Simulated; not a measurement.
# Al₂S (singlet): correlated methods under varied settings

What do other methods and options give for Al₂S (singlet) at this geometry, and how long do they take?

Program: an electronic-structure code, Gaussian basis. Level of theory: the settings change from run to run. These are calculated values, not measurements.

35 further runs of the same task are left out: 11 for a known fault of the program, 11 that didn't finish, 13 set aside as unsound or not needed. Runs told in other sessions of the task aren't counted.

## Step 1: The system

The geometry is a PBE0/def2-TZVP stationary point (not a proven minimum) of the parent state, kept for this charge and spin.

3 atoms, charge 0, spin multiplicity 1.

Atoms are counted from 1 here; the program's logs count them from 0.

Bond lengths: Al1–S2 2.194 Å, S2–Al3 2.166 Å. Angles: Al1–S2–Al3 180.0°.

## Step 2: MP2 on RHF/def2-mTZVP

in.yaml

```yaml
crystal:
  periodic: [false, false, false]
  atoms:
    - {symbol: Al, position_ang: [0.000000, 0.000000, 2.184700]}
    - {symbol: S, position_ang: [0.000000, 0.000000, -0.009600]}
    - {symbol: Al, position_ang: [0.000000, 0.000000, -2.175100]}
basis:
  gaussian: {orbitals: def2-mTZVP}
magnetization: {spin_polarized: false}
correlation: {method: mp2, electrons: all}
```

The run is started by

```bash
$ dft run in.yaml --threads 1 --pin off --events-out ev --progress --plain --max-ram 2393MiB
```

Standard output:

```text
Functional definition: HF
  name "HF"
  cite "Fock, Z. Phys. 61, 126 (1930) doi:10.1007/BF01340294"
  parent pbe
  exchange = exact_x
  correlation = 0
576 factors; integrals over basis functions are off by at most 1.1e-3 eV
mean field evaluation 1: about -23983.6271 eV, gradient 1.9e1 eV
mean field evaluation 2: about -23983.7102 eV, gradient 1.9e1 eV
mean field evaluation 4: about -23985.0099 eV, gradient 1.3e0 eV
mean field evaluation 8: about -23985.0301 eV, gradient 1.2e-5 eV
mean field -23985.03012191 eV, -881.4335993430 hartree, gradient 1.6e-6 eV, S^2 0.000000; 0 other end points of the search recorded, 0 dependent functions left out
reference -23985.03012191 eV, -881.4335993430 hartree; 21, 21 occupied and 45, 45 virtual orbitals, 576 factors
second order -10.48769698 eV of doubles, -0.00000000 eV of singles
Total energy: -23995.51781889 eV, -881.8190150981 hartree
```

Run time: 0.57 s. Hardware: 1 thread of Arm Neoverse V1, shared host.

## Step 3: HF/6-31G*

Changes to in.yaml since step 2:

```diff
@@ -7,4 +7,6 @@
 basis:
-  gaussian: {orbitals: def2-mTZVP}
-magnetization: {spin_polarized: false}
-correlation: {method: mp2, electrons: all}
+  gaussian: {orbitals: "6-31G*", fitting: {mean_field: def2-universal-jkfit}}
+magnetization: {spin_polarized: true, initial_magnetization: 0}
+hamiltonian: {xc: hf}
+accuracy: high
+output: {orbitals: {seedname: orbitals}}
```

Same command.

Standard output:

```text
Functional definition: HF
  name "HF"
  cite "Fock, Z. Phys. 61, 126 (1930) doi:10.1007/BF01340294"
  parent pbe
  exchange = exact_x
  correlation = 0
384 factors; integrals over basis functions are off by at most 9.1e-2 eV
mean field evaluation 1: about -23982.3350 eV, gradient 1.3e1 eV
mean field evaluation 2: about -23983.3548 eV, gradient 6.6e0 eV
mean field evaluation 4: about -23983.6494 eV, gradient 1.5e-1 eV
mean field evaluation 8: about -23978.6610 eV, gradient 1.0e1 eV
mean field evaluation 16: about -23983.0593 eV, gradient 2.5e0 eV
mean field evaluation 32: about -23983.5722 eV, gradient 6.0e-1 eV
mean field -23983.64976942 eV, -881.3828723244 hartree, gradient 5.2e-9 eV, S^2 0.000000; 0 other end points of the search recorded, 0 dependent functions left out
reference -23983.64976942 eV, -881.3828723244 hartree; 21, 21 occupied and 36, 36 virtual orbitals, 384 factors
Total energy: -23983.64976942 eV, -881.3828723244 hartree
```

It took 1 s on 1 thread of Arm Neoverse V1, shared host.

From the report: ⟨S²⟩ of the determinant 0.000 (pure singlet: 0.00).

## Step 4: HF/cc-pVDZ

in.yaml

```yaml
crystal:
  periodic: [false, false, false]
  atoms:
    - {symbol: Al, position_ang: [0.000000, 0.000000, 2.184700]}
    - {symbol: S, position_ang: [0.000000, 0.000000, -0.009600]}
    - {symbol: Al, position_ang: [0.000000, 0.000000, -2.175100]}
basis:
  gaussian: {orbitals: cc-pVDZ}
magnetization: {spin_polarized: false}
hamiltonian: {xc: hf}
output: {orbitals: {seedname: orbitals}}
```

Launched as before.

Standard output:

```text
Functional definition: HF
  name "HF"
  cite "Fock, Z. Phys. 61, 126 (1930) doi:10.1007/BF01340294"
  parent pbe
  exchange = exact_x
  correlation = 0
556 factors; integrals over basis functions are off by at most 5.6e-4 eV
mean field evaluation 1: about -23983.5999 eV, gradient 1.7e1 eV
mean field evaluation 2: about -23983.6663 eV, gradient 1.7e1 eV
mean field evaluation 4: about -23984.8632 eV, gradient 1.1e0 eV
mean field evaluation 8: about -23984.8802 eV, gradient 2.0e-3 eV
mean field -23984.88023667 eV, -881.4280911620 hartree, gradient 2.8e-5 eV, S^2 0.000000; 0 other end points of the search recorded, 0 dependent functions left out
reference -23984.88023667 eV, -881.4280911620 hartree; 21, 21 occupied and 33, 33 virtual orbitals, 556 factors
Total energy: -23984.88023667 eV, -881.4280911620 hartree
```

Wall time 0.42 s (1 thread of Arm Neoverse V1, shared host).

## Step 5: CCSD/6-31G

Changes to in.yaml since step 4:

```diff
@@ -7,5 +7,5 @@
 basis:
-  gaussian: {orbitals: cc-pVDZ}
+  gaussian: {orbitals: 6-31G}
 magnetization: {spin_polarized: false}
-hamiltonian: {xc: hf}
-output: {orbitals: {seedname: orbitals}}
+hamiltonian: {xc: {name: PBE0}}
+correlation: {method: ccsd, electrons: outside_noble_gas}
```

The command is unchanged.

Standard output (excerpt; [...] marks lines left out):

```text
Functional definition: PBE0
  name "PBE0"
  cite "Adamo & Barone, J. Chem. Phys. 110, 6158 (1999) doi:10.1063/1.478522"
  cite "Perdew, Burke & Ernzerhof, Phys. Rev. Lett. 77, 3865 (1996) doi:10.1103/PhysRevLett.77.3865"
  parent pbe
[...]
416 factors; integrals over basis functions are off by at most 1.0e-4 eV
[...]
mean field -24018.19302124 eV, -882.6523134145 hartree, gradient 8.2e-6 eV, S^2 0.000000; 0 other end points of the search recorded, 0 dependent functions left out
15 core orbitals not correlated: weight in the atoms' cores, before any rotation towards them, 1.000 or more for the frozen orbitals, at most 0.000 for the correlated occupied ones
reference -23982.37823718 eV, -881.3361443767 hartree; 6, 6 occupied and 18, 18 virtual orbitals, 416 factors
second order -2.86776715 eV of doubles, -0.16075999 eV of singles
cycle   1  -3.32129800 eV  change   -3.0e-1 eV  update   9.9e-2
[...]
cycle  10  -3.63614879 eV  change    5.2e-6 eV  update   4.2e-6
Total energy: -23986.01438597 eV, -881.4697703799 hartree
```

Run time: 1.3 s. Hardware: 1 thread of Arm Neoverse V1, shared host.

From the report: correlation -3.6361 eV; T1 0.015; largest double amplitude 0.06. The orbitals are Kohn-Sham ones, so correlation energy and T1 don't compare with those on Hartree-Fock orbitals.

## Step 6: BCCD(T) on RHF/cc-pVDZ

Changes to in.yaml since step 5:

```diff
@@ -7,5 +7,5 @@
 basis:
-  gaussian: {orbitals: 6-31G}
+  gaussian: {orbitals: cc-pVDZ}
 magnetization: {spin_polarized: false}
-hamiltonian: {xc: {name: PBE0}}
-correlation: {method: ccsd, electrons: outside_noble_gas}
+correlation: {method: bccd_t, electrons: outside_noble_gas, diis_vectors: 4}
+output: {forces: true}
```

Launched as before.

Standard output (excerpt; [...] marks lines left out):

```text
Functional definition: HF
  name "HF"
  cite "Fock, Z. Phys. 61, 126 (1930) doi:10.1007/BF01340294"
  parent pbe
[...]
556 factors; integrals over basis functions are off by at most 5.6e-4 eV
[...]
mean field -23984.88023667 eV, -881.4280911620 hartree, gradient 8.9e-7 eV, S^2 0.000000; 0 other end points of the search recorded, 0 dependent functions left out
15 core orbitals not correlated: weight in the atoms' cores, before any rotation towards them, 1.000 or more for the frozen orbitals, at most 0.000 for the correlated occupied ones
reference -23984.88023667 eV, -881.4280911620 hartree; 6, 6 occupied and 33, 33 virtual orbitals, 556 factors
second order -5.92728646 eV of doubles, -0.00000000 eV of singles
cycle   1  -6.51036210 eV  change   -5.8e-1 eV  update   9.7e-2
[...]
cycle  11  -6.84612759 eV  change   -1.3e-6 eV  update   3.9e-6
perturbative correction -0.26753936 eV, -0.0098318901 hartree
[...]
Total energy: -23991.99390362 eV, -881.6895136006 hartree
Atom 0 at     0.000000     0.000000     2.184700 Å, force    -0.000000    -0.000000     0.833058 eV/Å
Atom 1 at     0.000000     0.000000    -0.009600 Å, force    -0.000000    -0.000000     0.376485 eV/Å
Atom 2 at     0.000000     0.000000    -2.175100 Å, force    -0.000000    -0.000000    -1.209543 eV/Å
Dipole moment:     0.000000     0.000000     0.048727 e Å
```

It took 2.1 s on 1 thread of Arm Neoverse V1, shared host.

From the report: correlation -7.1137 eV; largest double amplitude 0.06.

## Step 7: MP2 on RHF/def2-SVP

Changes to in.yaml since step 6:

```diff
@@ -7,5 +7,4 @@
 basis:
-  gaussian: {orbitals: cc-pVDZ}
+  gaussian: {orbitals: def2-SVP}
 magnetization: {spin_polarized: false}
-correlation: {method: bccd_t, electrons: outside_noble_gas, diis_vectors: 4}
-output: {forces: true}
+correlation: {method: mp2, electrons: outside_noble_gas}
```

Launched as before.

Standard output:

```text
Functional definition: HF
  name "HF"
  cite "Fock, Z. Phys. 61, 126 (1930) doi:10.1007/BF01340294"
  parent pbe
  exchange = exact_x
  correlation = 0
474 factors; integrals over basis functions are off by at most 1.2e-3 eV
mean field evaluation 1: about -23975.9414 eV, gradient 1.6e1 eV
mean field evaluation 2: about -23975.9851 eV, gradient 1.6e1 eV
mean field evaluation 4: about -23977.0598 eV, gradient 1.1e0 eV
mean field evaluation 8: about -23977.0756 eV, gradient 2.9e-3 eV
mean field -23977.07555658 eV, -881.1412744588 hartree, gradient 1.1e-6 eV, S^2 0.000000; 0 other end points of the search recorded, 0 dependent functions left out
15 core orbitals not correlated: weight in the atoms' cores, before any rotation towards them, 1.000 or more for the frozen orbitals, at most 0.000 for the correlated occupied ones
reference -23977.07555658 eV, -881.1412744588 hartree; 6, 6 occupied and 33, 33 virtual orbitals, 474 factors
second order -5.73113925 eV of doubles, -0.00000000 eV of singles
Total energy: -23982.80669583 eV, -881.3518899417 hartree
```

Run time: 0.33 s. Hardware: 1 thread of Arm Neoverse V1, shared host.

## Step 8: MP2 on UHF/6-31G*

Changes to in.yaml since step 7:

```diff
@@ -7,4 +7,6 @@
 basis:
-  gaussian: {orbitals: def2-SVP}
-magnetization: {spin_polarized: false}
-correlation: {method: mp2, electrons: outside_noble_gas}
+  gaussian: {orbitals: "6-31G*"}
+magnetization: {spin_polarized: true, initial_magnetization: 0}
+correlation: {method: mp2, electrons: valence}
+scf: {lower_state_search: off}
+output: {forces: true}
```

Launched as before.

Standard output (excerpt; [...] marks lines left out):

```text
Functional definition: HF
  name "HF"
  cite "Fock, Z. Phys. 61, 126 (1930) doi:10.1007/BF01340294"
  parent pbe
[...]
496 factors; integrals over basis functions are off by at most 9.7e-4 eV
[...]
mean field -23983.65045211 eV, -881.3828974127 hartree, gradient 5.8e-7 eV, S^2 0.000000; 0 other end points of the search recorded, 0 dependent functions left out
15 core orbitals not correlated: weight in the atoms' cores, before any rotation towards them, 1.000 or more for the frozen orbitals, at most 0.000 for the correlated occupied ones
reference -23983.65045211 eV, -881.3828974127 hartree; 6, 6 occupied and 36, 36 virtual orbitals, 496 factors
second order -5.56258726 eV of doubles, -0.00000000 eV of singles
[...]
Total energy: -23989.21303936 eV, -881.5873187239 hartree
Atom 0 at     0.000000     0.000000     2.184700 Å, force     0.000000     0.000000     0.314599 eV/Å
Atom 1 at     0.000000     0.000000    -0.009600 Å, force     0.000000     0.000000     0.349291 eV/Å
Atom 2 at     0.000000     0.000000    -2.175100 Å, force    -0.000000    -0.000000    -0.663890 eV/Å
Dipole moment:    -0.000000     0.000000     0.051176 e Å
Checks for a lower state left out: starts, cluster_reference, orbital_swaps, neighbouring_geometries, increment
```

Wall time 1.4 s (1 thread of Arm Neoverse V1, shared host).

From the report: ⟨S²⟩ of the determinant 0.000 (pure singlet: 0.00).

## Step 9: CISD/cc-pVDZ

in.yaml

```yaml
crystal:
  periodic: [false, false, false]
  atoms:
    - {symbol: Al, position_ang: [0.000000, 0.000000, 2.184700]}
    - {symbol: S, position_ang: [0.000000, 0.000000, -0.009600]}
    - {symbol: Al, position_ang: [0.000000, 0.000000, -2.175100]}
basis:
  gaussian: {orbitals: cc-pVDZ}
hamiltonian: {pseudopotentials: {relativity: none}}
correlation: {active_space: {ras: {orbitals: [6, 0, 33], electrons: 12, max_holes: 2, max_particles: 2}, fixed_orbitals: true}}
output: {forces: true}
```

The command is unchanged.

Standard output (excerpt; [...] marks lines left out):

```text
Functional definition: HF
  name "HF"
  cite "Fock, Z. Phys. 61, 126 (1930) doi:10.1007/BF01340294"
  parent pbe
[...]
556 factors; integrals over basis functions are off by at most 5.6e-4 eV
[...]
mean field -23984.88023667 eV, -881.4280911620 hartree, gradient 8.9e-7 eV, S^2 0.000000; 0 other end points of the search recorded, 0 dependent functions left out
reference -23984.88023667 eV, -881.4280911620 hartree; 21, 21 occupied and 33, 33 virtual orbitals, 556 factors
state -23990.94041687 eV, -881.6507986764 hartree
[...]
Total energy: -23990.94041687 eV, -881.6507986764 hartree
Atom 0 at     0.000000     0.000000     2.184700 Å, force     0.000000    -0.000000     0.761643 eV/Å
Atom 1 at     0.000000     0.000000    -0.009600 Å, force    -0.000000     0.000000     0.372017 eV/Å
Atom 2 at     0.000000     0.000000    -2.175100 Å, force    -0.000000    -0.000000    -1.133660 eV/Å
Dipole moment:     0.000000     0.000000     0.051408 e Å
```

Wall time 2.2 s (1 thread of Arm Neoverse V1, shared host).

From the report: 15,103 determinants.

## Step 10: BCCD on RHF/6-31++G**

in.yaml

```yaml
crystal:
  periodic: [false, false, false]
  atoms:
    - {symbol: Al, position_ang: [0.000000, 0.000000, 2.184700]}
    - {symbol: S, position_ang: [0.000000, 0.000000, -0.009600]}
    - {symbol: Al, position_ang: [0.000000, 0.000000, -2.175100]}
basis:
  gaussian: {orbitals: "6-31++G**"}
magnetization: {spin_polarized: false}
correlation: {method: bccd, electrons: outside_noble_gas, diis_vectors: 1}
accuracy: high
output: {forces: true}
```

Launched as before.

Standard output (excerpt; [...] marks lines left out):

```text
Functional definition: HF
  name "HF"
  cite "Fock, Z. Phys. 61, 126 (1930) doi:10.1007/BF01340294"
  parent pbe
[...]
1099 factors; integrals over basis functions are off by at most 3.7e-9 eV
[...]
mean field -23983.69829936 eV, -881.3846557669 hartree, gradient 2.2e-8 eV, S^2 0.000000; 0 other end points of the search recorded, 0 dependent functions left out
15 core orbitals not correlated: weight in the atoms' cores, before any rotation towards them, 1.000 or more for the frozen orbitals, at most 0.000 for the correlated occupied ones
reference -23983.69829936 eV, -881.3846557669 hartree; 6, 6 occupied and 48, 48 virtual orbitals, 1099 factors
second order -5.62049653 eV of doubles, -0.00000000 eV of singles
cycle   1  -6.22187664 eV  change   -6.0e-1 eV  update   9.8e-2
[...]
cycle  29  -6.56695906 eV  change   7.4e-10 eV  update   1.5e-9
[...]
Total energy: -23990.26525842 eV, -881.6259870610 hartree
Atom 0 at     0.000000     0.000000     2.184700 Å, force     0.000000     0.000000     0.321266 eV/Å
Atom 1 at     0.000000     0.000000    -0.009600 Å, force    -0.000000    -0.000000     0.348604 eV/Å
Atom 2 at     0.000000     0.000000    -2.175100 Å, force     0.000000     0.000000    -0.669870 eV/Å
Dipole moment:    -0.000000    -0.000000     0.051181 e Å
```

It took 10 s on 1 thread of Arm Neoverse V1, shared host; peak memory 0.3 GiB.

From the report: correlation -6.5670 eV; largest double amplitude 0.05.

## Step 11: The runs in one table

Where basis and cores are those of an earlier RCCSDT(Q)/cc-pVDZ run (-23992.0417 eV), and the records show the same count of frozen orbitals and kind of state, the miss against it is given; a blank cell means that this couldn't be shown.

```
                        level         correlated  functions  energy (eV)  from RCCSDT(Q) (meV)    time
        MP2 on RHF/def2-mTZVP                all         66  -23995.5178                        0.57 s
                    HF/6-31G*                            57  -23983.6498                           1 s
                   HF/cc-pVDZ                            54  -23984.8802                7161.4  0.42 s
CCSD/6-31G (on PBE0 orbitals)  outside noble gas         39  -23986.0144                         1.3 s
       BCCD(T) on RHF/cc-pVDZ  outside noble gas         54  -23991.9939                  47.8   2.1 s
          MP2 on RHF/def2-SVP  outside noble gas         54  -23982.8067                        0.33 s
            MP2 on UHF/6-31G*            valence         57  -23989.2130                         1.4 s
                 CISD/cc-pVDZ            valence         54  -23990.9404                         2.2 s
        BCCD on RHF/6-31++G**  outside noble gas         69  -23990.2653                          10 s
```

## Step 12: Summary of results

```
quantity                        value
    runs                            9
quickest  MP2 on RHF/def2-SVP, 0.33 s
 slowest  BCCD on RHF/6-31++G**, 10 s
```

**Reading.** Total energies in different bases, with other cores or another treatment of relativity can't be set against each other. BCCD on RHF/6-31++G** took 30 times as long as MP2 on RHF/def2-SVP; the jobs differ in more than the method. Hartree-Fock, CASSCF and CASCI lack dynamic correlation by design.
